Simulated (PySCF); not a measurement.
# CH₃Cl: a look at the electrons, part 3 of 3

For CH₃Cl, the scripts below analyse its density (charges, bond critical points, surface potential), compute its lowest excited states and measure its response to a uniform field.

PySCF 2.14.0; Gaussian basis, gas phase. Earlier steps stand in the parts before.

### 6 Response to an electric field (HF/def2-svp)

Contents of input.py:

```python
import numpy as np
from pyscf import gto, scf, dft
from pyscf.scf import atom_ks, atom_hf
from scipy.linalg import block_diag

def solve(mol, dm0=None, hcore=None):
    mf = scf.UHF(mol) if mol.spin else scf.RHF(mol)
    mf = mf.density_fit(auxbasis='def2-universal-jkfit')
    mf.conv_tol, mf.max_cycle = 1e-8, 80
    if hcore is not None:
        mf.get_hcore = lambda *args: hcore
    mf.kernel(dm0)
    if not mf.converged:
        mf = mf.newton().run(mf.mo_coeff, mf.mo_occ, max_cycle=30)
    assert mf.converged, 'SCF not converged'
    return mf

mol = gto.M(atom='''
C     -1.12281     0.00000     0.00000
Cl     0.65444     0.00000     0.00000
H     -1.46285    -0.69042     0.76544
H     -1.46286     1.00809     0.21520
H     -1.46285    -0.31769    -0.98063
''', basis='def2-svp', charge=0, spin=0, verbose=4)
field = np.array([-0.01, -0.0, -0.0])  # atomic units
mol.set_common_orig(mol.atom_charges() @ mol.atom_coords() / mol.atom_charges().sum())
mf = solve(mol)
out = dict(dm0=mf.make_rdm1(), d0=mf.dip_moment(unit='AU'), e0=mf.e_tot)
for name, sign in (('p', 1), ('m', -1)):
    h = mf.get_hcore() + sign * np.einsum('x,xij->ij', field, mol.intor('int1e_r'))
    mi = solve(mol, mf.make_rdm1(), h)
    out.update({'dm' + name: mi.make_rdm1(), 'd' + name: mi.dip_moment(unit='AU'), 'e' + name: mi.e_tot})
# spherically averaged free atoms, for the promolecule
atm = scf.atom_hf.get_atm_nrhf(mol)
pro = block_diag(*[(atm[a[0]][2] * atm[a[0]][3]) @ atm[a[0]][2].T for a in mol._atom])
np.savez('result.npz', pro=pro, **out)
```

Started as:

```sh
$ OMP_NUM_THREADS=1 python input.py
```

What it wrote:

```text
[ENV] PYSCF_TMPDIR <dir>
[ENV] PYSCF_MAX_MEMORY 1375
[INPUT] verbose = 4
[INPUT] num. atoms = 5
[INPUT] num. electrons = 26
[INPUT] charge = 0
[INPUT] spin (= nelec alpha-beta = 2S) = 0
[INPUT] symmetry False subgroup None
[INPUT] Mole.unit = angstrom
[INPUT] Symbol           X                Y                Z      unit          X                Y                Z       unit  Magmom
[INPUT]  1 C     -1.122810000000   0.000000000000   0.000000000000 AA   -2.121803389923   0.000000000000   0.000000000000 Bohr   0.0
[INPUT]  2 Cl     0.654440000000   0.000000000000   0.000000000000 AA    1.236712364960   0.000000000000   0.000000000000 Bohr   0.0
[INPUT]  3 H     -1.462850000000  -0.690420000000   0.765440000000 AA   -2.764385861320  -1.304704710922   1.446471964787 Bohr   0.0
[INPUT]  4 H     -1.462860000000   1.008090000000   0.215200000000 AA   -2.764404758581   1.905014008913   0.406669062006 Bohr   0.0
[INPUT]  5 H     -1.462850000000  -0.317690000000  -0.980630000000 AA   -2.764385861320  -0.600347092513  -1.853122129532 Bohr   0.0

nuclear repulsion = 51.4955233543371
number of shells = 23
number of NR pGTOs = 81
number of NR cGTOs = 47
basis = def2-svp
ecp = {}

******** <class 'pyscf.df.df_jk.DFRHF'> ********
method = DFRHF
initial guess = minao
damping factor = 0
level_shift factor = 0
DIIS = <class 'pyscf.scf.diis.CDIIS'>
diis_start_cycle = 1
diis_space = 8
diis_damp = 0
SCF conv_tol = 1e-08
SCF conv_tol_grad = None
SCF max_cycles = 80
direct_scf = False
Set gradient conv threshold to 0.0001
Initial guess from minao.
******** <class 'pyscf.df.df.DF'> ********
auxbasis = def2-universal-jkfit
init E= -498.942117755304
  HOMO = -0.372567966850664  LUMO = 0.0931954151930663  gap/eV = 12.67407
cycle= 1 E= -498.898711065346  delta_E= 0.0434  |g|= 0.33  |ddm|= 1.88
  HOMO = -0.411048504905187  LUMO = 0.146986495978546  gap/eV = 15.18491
cycle= 2 E= -498.927591516886  delta_E= -0.0289  |g|= 0.168  |ddm|= 0.461
  HOMO = -0.425197697758321  LUMO = 0.170195994583305  gap/eV = 16.20149
cycle= 3 E= -498.934526289492  delta_E= -0.00693  |g|= 0.0239  |ddm|= 0.156
  HOMO = -0.428185780684523  LUMO = 0.173207855600673  gap/eV = 16.36475
cycle= 4 E= -498.934812594656  delta_E= -0.000286  |g|= 0.00398  |ddm|= 0.037
  HOMO = -0.427436670138279  LUMO = 0.173375846208426  gap/eV = 16.34894
cycle= 5 E= -498.934823159923  delta_E= -1.06e-05  |g|= 0.00128  |ddm|= 0.00864
  HOMO = -0.427995070562872  LUMO = 0.17339674215975  gap/eV = 16.36470
cycle= 6 E= -498.934824195683  delta_E= -1.04e-06  |g|= 0.000354  |ddm|= 0.00286
  HOMO = -0.428026755725773  LUMO = 0.173446677479835  gap/eV = 16.36693
cycle= 7 E= -498.934824279854  delta_E= -8.42e-08  |g|= 5.42e-05  |ddm|= 0.000856
  HOMO = -0.428039557461722  LUMO = 0.173449347887613  gap/eV = 16.36735
cycle= 8 E= -498.934824281748  delta_E= -1.89e-09  |g|= 8.1e-06  |ddm|= 0.000125
  HOMO = -0.428039021928494  LUMO = 0.173449373361316  gap/eV = 16.36733
Extra cycle  E= -498.934824281782  delta_E= -3.37e-11  |g|= 2.69e-06  |ddm|= 1.38e-05
converged SCF energy = -498.934824281782
Dipole moment(X, Y, Z, A.U.): -0.83179, -0.00000,  0.00000

******** <class 'pyscf.df.df_jk.DFRHF'> ********
method = DFRHF
initial guess = minao
damping factor = 0
level_shift factor = 0
DIIS = <class 'pyscf.scf.diis.CDIIS'>
diis_start_cycle = 1
diis_space = 8
diis_damp = 0
SCF conv_tol = 1e-08
SCF conv_tol_grad = None
SCF max_cycles = 80
direct_scf = False
Overwritten attributes  get_hcore  of <class 'pyscf.df.df_jk.DFRHF'>
Set gradient conv threshold to 0.0001
******** <class 'pyscf.df.df.DF'> ********
auxbasis = def2-universal-jkfit
init E= -498.943142214916
  HOMO = -0.435261170498271  LUMO = 0.200675830952198  gap/eV = 17.30473
cycle= 1 E= -498.944325336998  delta_E= -0.00118  |g|= 0.0166  |ddm|= 0.118
  HOMO = -0.42946573216081  LUMO = 0.197740883359535  gap/eV = 17.06716
cycle= 2 E= -498.94443073009  delta_E= -0.000105  |g|= 0.00645  |ddm|= 0.03
  HOMO = -0.429450008751874  LUMO = 0.19814231409235  gap/eV = 17.07766
cycle= 3 E= -498.944448804836  delta_E= -1.81e-05  |g|= 0.00278  |ddm|= 0.0096
  HOMO = -0.428909960436972  LUMO = 0.197725870650365  gap/eV = 17.05163
cycle= 4 E= -498.944453455308  delta_E= -4.65e-06  |g|= 0.000429  |ddm|= 0.00643
  HOMO = -0.428740136638333  LUMO = 0.197730280914802  gap/eV = 17.04713
cycle= 5 E= -498.944453583488  delta_E= -1.28e-07  |g|= 0.000106  |ddm|= 0.000983
  HOMO = -0.428770714626155  LUMO = 0.197721612410197  gap/eV = 17.04772
cycle= 6 E= -498.944453589279  delta_E= -5.79e-09  |g|= 1.84e-05  |ddm|= 0.000298
  HOMO = -0.428765809751506  LUMO = 0.197721432131221  gap/eV = 17.04759
Extra cycle  E= -498.944453589439  delta_E= -1.6e-10  |g|= 6.24e-06  |ddm|= 4.21e-05
converged SCF energy = -498.944453589439
Dipole moment(X, Y, Z, A.U.): -1.09308, -0.00000,  0.00000

******** <class 'pyscf.df.df_jk.DFRHF'> ********
method = DFRHF
initial guess = minao
damping factor = 0
level_shift factor = 0
DIIS = <class 'pyscf.scf.diis.CDIIS'>
diis_start_cycle = 1
diis_space = 8
diis_damp = 0
SCF conv_tol = 1e-08
SCF conv_tol_grad = None
SCF max_cycles = 80
direct_scf = False
Set gradient conv threshold to 0.0001
******** <class 'pyscf.df.df.DF'> ********
auxbasis = def2-universal-jkfit
init E= -498.92650634865
  HOMO = -0.419545861495606  LUMO = 0.144343804853929  gap/eV = 15.34422
cycle= 1 E= -498.927706250893  delta_E= -0.0012  |g|= 0.0169  |ddm|= 0.124
  HOMO = -0.42652009796814  LUMO = 0.148178944135086  gap/eV = 15.63836
cycle= 2 E= -498.927814036442  delta_E= -0.000108  |g|= 0.00668  |ddm|= 0.0312
  HOMO = -0.426451240783947  LUMO = 0.147832169677325  gap/eV = 15.62705
cycle= 3 E= -498.927833042785  delta_E= -1.9e-05  |g|= 0.00287  |ddm|= 0.00981
  HOMO = -0.427094620775509  LUMO = 0.148291617769547  gap/eV = 15.65706
cycle= 4 E= -498.927837996895  delta_E= -4.95e-06  |g|= 0.000456  |ddm|= 0.0067
  HOMO = -0.427290429708695  LUMO = 0.148300192406417  gap/eV = 15.66262
cycle= 5 E= -498.927838145613  delta_E= -1.49e-07  |g|= 0.000115  |ddm|= 0.0011
  HOMO = -0.427256816308526  LUMO = 0.148304430538731  gap/eV = 15.66182
cycle= 6 E= -498.9278381527  delta_E= -7.09e-09  |g|= 2e-05  |ddm|= 0.000356
  HOMO = -0.427262215164938  LUMO = 0.148305091308603  gap/eV = 15.66198
Extra cycle  E= -498.927838152908  delta_E= -2.08e-10  |g|= 6.93e-06  |ddm|= 5.21e-05
converged SCF energy = -498.927838152908
Dipole moment(X, Y, Z, A.U.): -0.56440, -0.00000, -0.00000
Spherically averaged atomic HF for {'H', 'C', 'Cl'}

******** <class 'pyscf.scf.atom_hf.AtomSphAverageRHF'> ********
method = AtomSphAverageRHF
initial guess = minao
damping factor = 0
level_shift factor = 0
DIIS = <class 'pyscf.scf.diis.CDIIS'>
diis_start_cycle = 1
diis_space = 8
diis_damp = 0
SCF conv_tol = 1e-09
SCF conv_tol_grad = None
SCF max_cycles = 50
direct_scf = True
direct_scf_tol = 1e-13
atom = C
Set gradient conv threshold to 3.16228e-05
init E= -37.2333149440104
cycle= 1 E= -37.2800860473189  delta_E= -0.0468  |g|=    0  |ddm|= 0.442
cycle= 2 E= -37.2840519877499  delta_E= -0.00397  |g|=    0  |ddm|= 0.177
cycle= 3 E= -37.2844600537633  delta_E= -0.000408  |g|=    0  |ddm|= 0.0341
cycle= 4 E= -37.2844632102069  delta_E= -3.16e-06  |g|=    0  |ddm|= 0.00702
cycle= 5 E= -37.2844632104836  delta_E= -2.77e-10  |g|=    0  |ddm|= 4.49e-05
Extra cycle  E= -37.284463210485  delta_E= -1.4e-12  |g|=    0  |ddm|= 4.1e-06
Atomic HF for atom  C  converged. SCF energy = -37.284463210485

******** <class 'pyscf.scf.atom_hf.AtomSphAverageRHF'> ********
method = AtomSphAverageRHF
initial guess = minao
damping factor = 0
level_shift factor = 0
DIIS = <class 'pyscf.scf.diis.CDIIS'>
diis_start_cycle = 1
diis_space = 8
diis_damp = 0
SCF conv_tol = 1e-09
SCF conv_tol_grad = None
SCF max_cycles = 50
direct_scf = True
direct_scf_tol = 1e-13
atom = Cl
Set gradient conv threshold to 3.16228e-05
init E= -459.076232193589
cycle= 1 E= -459.117036390558  delta_E= -0.0408  |g|=    0  |ddm|= 0.0448
cycle= 2 E= -459.117046106835  delta_E= -9.72e-06  |g|=    0  |ddm|= 0.0126
cycle= 3 E= -459.11704652559  delta_E= -4.19e-07  |g|=    0  |ddm|= 0.00136
cycle= 4 E= -459.117046534463  delta_E= -8.87e-09  |g|=    0  |ddm|= 0.000457
cycle= 5 E= -459.117046534584  delta_E= -1.21e-10  |g|=    0  |ddm|= 5.89e-05
Extra cycle  E= -459.117046534584  delta_E= 3.41e-13  |g|=    0  |ddm|= 2.11e-07
Atomic HF for atom  Cl  converged. SCF energy = -459.117046534584

******** 1 electron system ********
Atomic HF for atom  H  converged. SCF energy = -0.499278405714347
```

It took 1.6 s on 1 thread of Intel Xeon Platinum 8259CL at 2.50GHz (Skylake/Cascade Lake), shared host; peak memory 0.26 GiB.

### 7 What the saved matrices give

Change of the density in a field of 0.51 V/Å.

The induced dipole is 0.66 D (along the field); α along this axis, from the fields in both directions, is 26 bohr³ (3.9 Å³).

Electrons gather most on Cl2 (Hirshfeld charge changes by −0.041 e) and leave C1 most (+0.013 e); 0.069 electrons are displaced in all.

### 8 Summary of results

What follows sums up all 3 parts.

```
                                       quantity            value
                   dipole moment (BP86/cc-pvtz)           1.88 D
                      HOMO, LUMO (BP86/cc-pvtz)  -7.10, -0.34 eV
lowest singlet excitation (BHandHLYP/def2-svpd)          7.67 eV
   polarisability along the field (HF/def2-svp)       26.4 bohr³
```

In words: At BP86/cc-pvtz: The highest Hirshfeld charge is on H3, H4 and H5 (+0.05 e), the lowest on Cl2 (−0.09 e). A measured dipole moment of CH3Cl is 1.87 D (NIST CCCBDB Release 22 (SRD 101), experimental dipoles); the calculated 1.88 D misses it by +0.01 D. The geometry is from GFN2-xTB, and vibration is left out. All values hold at the given geometry, in the gas phase.
